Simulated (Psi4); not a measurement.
# H2CO (formaldehyde): a chain of runs

Wanted: a structure relaxation (r2SCAN-3c/def2-mTZVPP), then vibrational wavenumbers, then the energy (SCS-MP2/aug-cc-pVDZ) of H2CO (formaldehyde). 

Program for the calculation: Psi4 1.11.

**Experimental background.**

NIST CCCBDB quotes, for the gas: dipole moment 2.33 D.

The results are compared with them further down.

## Step 1: The structure to begin with

H2CO: 4 atoms, total charge 0, spin state singlet. As SMILES, `C=O`. The shape is that of a PBE0-D4/def2-TZVP optimisation. The run starts from this shape.

Bond lengths: C1–O2 1.195 Å, C1–H3 1.109 Å, C1–H4 1.109 Å. Angles: O2–C1–H3 122.0°, O2–C1–H4 122.0°, H3–C1–H4 116.0°.

## Step 2: A geometry optimisation at r2SCAN-3c/def2-mTZVPP (density fitting) (run 1)

job.inp reads:

```
memory 1.6 GB

molecule mol {
  C     -0.00529123    -0.00415740    -0.00623610
  O      1.30769048     1.02876690     1.51423754
  H     -1.02952279     1.05767971    -1.49382850
  H     -0.27268748    -2.08228922    -0.01417295
  units au
}

set {
  reference rks
  geom_maxiter 60
}

e_tot, wfn = opt("r2scan-3c", return_wfn=True)
```

Started as:

```console
psi4 job.inp job.out -n 1
```

job.out:

```text
[...]
  Running in c1 symmetry.
[...]
  Nuclear repulsion =   31.458073210444926
[...]
  Multiplicity = 1
[...]
  Nalpha       = 8
  Nbeta        = 8
[...]
    Number of basis functions: 53
[...]
   @DF-RKS iter   1:  -114.33272214742063   -2.80486e-01   1.13614e-02 ADIIS/DIIS
[...]
   @DF-RKS iter   6:  -114.47861592427867   -2.03215e-12   6.23051e-09 DIIS
[...]
  @DF-RKS Final Energy:  -114.47861592427867
   => Energetics <=
    Nuclear Repulsion Energy =             31.2917911555828354
    One-Electron Energy =                -217.5316102858210456
    Two-Electron Energy =                  86.4062625140790459
    DFT Exchange-Correlation Energy =     -14.6469332433419677
    Empirical Dispersion Energy =           0.0018739352224547
    VV10 Nonlocal Energy =                  0.0000000000000000
    Total Energy =                       -114.4786159242786709
[...]
 Multipole Moments:
 ------------------------------------------------------------------------------------
     Multipole            Electronic (a.u.)      Nuclear  (a.u.)        Total (a.u.)
 ------------------------------------------------------------------------------------
 L = 1.  Multiply by 2.5417464519 to convert [e a0] to [Debye]
 Dipole X            :          0.7638964           -1.2958894           -0.5319930
 Dipole Y            :          0.6009788           -1.0195253           -0.4185465
 Dipole Z            :          0.8845749           -1.5006351           -0.6160602
 Magnitude           :                                                    0.9152747
[...]
  -Total Gradient:
     Atom            X                  Y                   Z
    ------   -----------------  -----------------  -----------------
       1        0.000059273189     0.000042379824     0.000060398509
       2        0.000080556903     0.000064838344     0.000095978825
       3        0.000069907182     0.000056014903     0.000083773925
       4        0.000069687988     0.000056591045     0.000083399203
[...]
    Final optimized geometry and variables:
    Molecular point group: c1
    Full point group: C1
    Geometry (in Bohr), charge = 0, multiplicity = 1:
    C           -0.660575150488    -0.519718483498    -0.764982131951
    O            0.660395728206     0.519572595656     0.764764738776
    H           -1.687518440531     0.546425135163    -2.256788710887
    H           -0.928085853504    -2.604220325687    -0.772071477882
    Psi4 run time: 0:00:14.30
[...]
```

Standard output:

```text
Optimizer: Optimization complete!
```

It took 15 s on 1 thread of Intel Xeon 6975P-C (Granite Rapids), shared host; peak memory 0.56 GiB.

Step by step:

```csv
step,energy from the first frame kept (eV),largest force (eV/Å)
0,0.0000,0.6502
1,-0.0030,0.1099
2,-0.0012,0.2518
3,-0.0031,0.0664
4,-0.0031,0.0073
```

After the run. Bond lengths: C1–O2 1.203 Å, C1–H3 1.112 Å, C1–H4 1.112 Å. Angles: O2–C1–H3 122.0°, O2–C1–H4 122.0°, H3–C1–H4 116.0°.

## Step 3: Vibrational wavenumbers at r2SCAN-3c/def2-mTZVPP (density fitting) (run 2)

ch2o.py reads:

```python
import psi4

psi4.set_memory('1600 MB')
psi4.set_num_threads(1)
psi4.set_output_file('psi4.out', False)

geom = psi4.geometry("""
0 1
C     -0.005003    -0.003959    -0.005856
O      0.694025     0.546010     0.803652
H     -0.548438     0.560220    -0.795286
H     -0.146564    -1.107030    -0.009607
units angstrom
""")

psi4.set_options({
    'reference': 'rks',
    't': 600.0,
    'rotational_symmetry_number': 2,
})

energy_value, wavefunction = psi4.frequencies('r2scan-3c', molecule=geom, return_wfn=True)
print(f'r2scan-3c energy: {energy_value:.10f} Eh')
print('wavenumbers / cm^-1:', wavefunction.frequencies().np.round(1))
for k in ('ZPVE', 'ENTHALPY', 'GIBBS FREE ENERGY'):
    print(f'{k}: {psi4.variable(k):.8f} Eh')
for k, v in sorted(psi4.core.scalar_variables().items()):
    print(f'{k:45s} {v:18.10f}')
```

Started as:

```console
python ch2o.py
```

psi4.out:

```text
[...]
  Running in c1 symmetry.
[...]
  Nuclear repulsion =   31.291777676307134
[...]
  Multiplicity = 1
[...]
  Nalpha       = 8
  Nbeta        = 8
[...]
    Number of basis functions: 53
[...]
   @DF-RKS iter   1:  -114.33408123493669   -2.93639e-01   1.13014e-02 ADIIS/DIIS
[...]
   @DF-RKS iter  10:  -114.47861472105717   -3.41061e-13   1.87580e-09 DIIS
[...]
    Orbital Energies [Eh]
    ---------------------
    Doubly Occupied:
       1A    -18.971990     2A    -10.135040     3A     -1.030781
       4A     -0.604984     5A     -0.463257     6A     -0.419444
       7A     -0.379148     8A     -0.237854
[...]
  @DF-RKS Final Energy:  -114.47861472105717
   => Energetics <=
    Nuclear Repulsion Energy =             31.2961330252985626
    One-Electron Energy =                -217.5398171920364234
    Two-Electron Energy =                  86.4106008374607057
    DFT Exchange-Correlation Energy =     -14.6474073854806441
    Empirical Dispersion Energy =           0.0018759937006347
    VV10 Nonlocal Energy =                  0.0000000000000000
    Total Energy =                       -114.4786147210571698
[...]
  -Total Gradient:
     Atom            X                  Y                   Z
    ------   -----------------  -----------------  -----------------
       1       -0.000144247741     0.000266458199    -0.000236760196
       2        0.000012544510     0.000195766569    -0.000012163161
       3        0.000448005820    -0.000321498373     0.000629395290
       4       -0.000036512675     0.000078756988    -0.000056399793
[...]
  ==> Harmonic Vibrational Analysis <==
[...]
  Freq [cm^-1]                1192.6250           1266.9421           1535.9982
[...]
  IR activ [km/mol]             5.3203             11.2755              9.8920
[...]
  Freq [cm^-1]                1810.1301           2858.9467           2910.4231
[...]
  IR activ [km/mol]            101.3547            68.5876             121.6930
[...]
  Total E_0, Enthalpy at 0 [K]                                                         -114.45224599 [Eh]
[...]
  Total H, Enthalpy at  600.00 [K]                                                     -114.44370945 [Eh]
[...]
  Total G, Gibbs energy at  600.00 [K]                                                 -114.50010966 [Eh]
[...]
```

The script printed:

```text
r2scan-3c energy: -114.4786159251 Eh
wavenumbers / cm^-1: [1192.6 1266.9 1536.  1810.1 2858.9 2910.4]
ZPVE: 0.02636994 Eh
ENTHALPY: -114.44370945 Eh
GIBBS FREE ENERGY: -114.50010966 Eh
CURRENT ENERGY                                   -114.4786159251
CURRENT REFERENCE ENERGY                         -114.4786159251
DD SOLVATION ENERGY                                 0.0000000000
DFT FUNCTIONAL TOTAL ENERGY                      -114.4804898584
DFT TOTAL ENERGY                                 -114.4786159251
DFT VV10 ENERGY                                     0.0000000000
DFT XC ENERGY                                     -14.6469327533
DISPERSION CORRECTION ENERGY                       -0.0002879826
ENTHALPY                                         -114.4437094493
ENTHALPY CORRECTION                                 0.0349064759
FINDIF NUMBER                                      19.0000000000
GIBBS FREE ENERGY                                -114.5001096626
GIBBS FREE ENERGY CORRECTION                       -0.0214937375
GRID ELECTRONS ALPHA                                7.9999996721
GRID ELECTRONS BETA                                 7.9999996721
GRID ELECTRONS TOTAL                               15.9999993441
NUCLEAR REPULSION ENERGY                           31.2917776763
ONE-ELECTRON ENERGY                              -217.5315863504
PCM POLARIZATION ENERGY                             0.0000000000
PE ENERGY                                           0.0000000000
R2SCAN3C DISPERSION CORRECTION ENERGY              -0.0002879826
SCF ITERATION ENERGY                             -114.4786159251
SCF ITERATIONS                                     10.0000000000
SCF TOTAL ENERGY                                 -114.4786159251
THERMAL ENERGY                                   -114.4456095355
THERMAL ENERGY CORRECTION                           0.0330063896
TWO-ELECTRON ENERGY                                86.4062515689
ZERO K ENTHALPY                                  -114.4522459868
ZPVE                                                0.0263699383
```

Wall time 60 s (1 thread of Intel Xeon 6975P-C (Granite Rapids), shared host); peak memory 0.56 GiB.

## Step 4: The energy at SCS-MP2/aug-cc-pVDZ (density fitting) (run 3)

calc.in reads:

```
memory 1600 MB

molecule {
  C
  O 1 1.202668
  H 1 1.112124 2 121.99344
  H 1 1.112124 3 116.01305 2 179.99708
  units angstrom
  symmetry c1
}

set {
  freeze_core true
}

e, wfn = energy("scs-mp2/aug-cc-pVDZ", return_wfn=True)
```

Started as:

```console
psi4 -n 1 calc.in calc.out
```

calc.out:

```text
[...]
  Running in c1 symmetry.
[...]
  Nuclear repulsion =   31.291767240865831
[...]
  Multiplicity = 1
[...]
  Nalpha       = 8
  Nbeta        = 8
[...]
    Number of basis functions: 64
[...]
   @RHF iter   1:  -113.82169178696627   -7.28504e-01   5.87576e-03 ADIIS/DIIS
[...]
   @RHF iter  11:  -113.88517930649093   -7.95808e-13   1.49082e-09 DIIS
[...]
    Orbital Energies [Eh]
    ---------------------
    Doubly Occupied:
       1A    -20.589353     2A    -11.354027     3A     -1.414505
       4A     -0.868590     5A     -0.693012     6A     -0.654869
       7A     -0.539610     8A     -0.441171
[...]
  @RHF Final Energy:  -113.88517930649093
   => Energetics <=
    Nuclear Repulsion Energy =             31.2917672408658305
    One-Electron Energy =                -217.2436211408096938
    Two-Electron Energy =                  72.0666745934529445
    Total Energy =                       -113.8851793064909259
[...]
 Multipole Moments:
 ------------------------------------------------------------------------------------
     Multipole            Electronic (a.u.)      Nuclear  (a.u.)        Total (a.u.)
 ------------------------------------------------------------------------------------
 L = 1.  Multiply by 2.5417464519 to convert [e a0] to [Debye]
 Dipole X            :          0.0000352           -0.0000445           -0.0000093
 Dipole Y            :         -0.0000007            0.0000006           -0.0000001
 Dipole Z            :          1.1145261           -2.2295005           -1.1149744
 Magnitude           :                                                    1.1149744
[...]
	SCS-MP2 Total Energy (a.u.)        :  -114.21290470540937
	SOS-MP2 Total Energy (a.u.)        :  -114.18523254729747
	SCSN-MP2 Total Energy (a.u.)       :  -114.03128830132172
[...]
	SOS-PI-MP2 Total Energy (a.u.)     :  -114.23524142076523
[...]
	MP2 Total Energy (a.u.)            :  -114.21824014816541
[...]
```

Run time: 2 s. Hardware: 1 thread of Intel Xeon 6975P-C (Granite Rapids), shared host; peak memory 0.26 GiB.

## Step 5: Results

| quantity | value |
| --- | --- |
| run 1, r2SCAN-3c/def2-mTZVPP: total energy at the end | -114.47862 Eh |
| run 1, r2SCAN-3c/def2-mTZVPP: dipole moment | 2.33 D |
| run 1, r2SCAN-3c/def2-mTZVPP: HOMO energy | -6.47 eV |
| run 1, r2SCAN-3c/def2-mTZVPP: LUMO energy | -2.26 eV |
| run 1, r2SCAN-3c/def2-mTZVPP: HOMO–LUMO gap | 4.21 eV |
| run 2, r2SCAN-3c/def2-mTZVPP: lowest harmonic wavenumber | 1193 cm⁻¹ |
| run 2, r2SCAN-3c/def2-mTZVPP: highest harmonic wavenumber | 2910 cm⁻¹ |
| run 2, r2SCAN-3c/def2-mTZVPP: zero-point energy | 69.2 kJ/mol |
| run 2, r2SCAN-3c/def2-mTZVPP: ideal-gas entropy at 600 K (symmetry number 2 as used) | 59.0 cal/(mol K) |
| run 3, SCS-MP2/aug-cc-pVDZ: total energy | -114.21290 Eh |
| run 3, SCS-MP2/aug-cc-pVDZ: HOMO energy (Hartree–Fock orbitals) | -12.00 eV |
| run 3, SCS-MP2/aug-cc-pVDZ: LUMO energy (Hartree–Fock orbitals) | 0.90 eV |
| run 3, SCS-MP2/aug-cc-pVDZ: HOMO–LUMO gap (Hartree–Fock orbitals) | 12.90 eV |
| run 3, SCS-MP2/aug-cc-pVDZ: correlation energy (2 core orbitals frozen) | -327.7 mEh |

The optimisation (run 1, r2SCAN-3c/def2-mTZVPP) took 5 steps and changed the energy by -0.003 eV. At r2SCAN-3c/def2-mTZVPP: The measured dipole moment is 2.33 D (NIST CCCBDB); the computed value is within 0.01 D. All 6 modes (run 2, r2SCAN-3c/def2-mTZVPP) are real, so the shape is a minimum at this level.
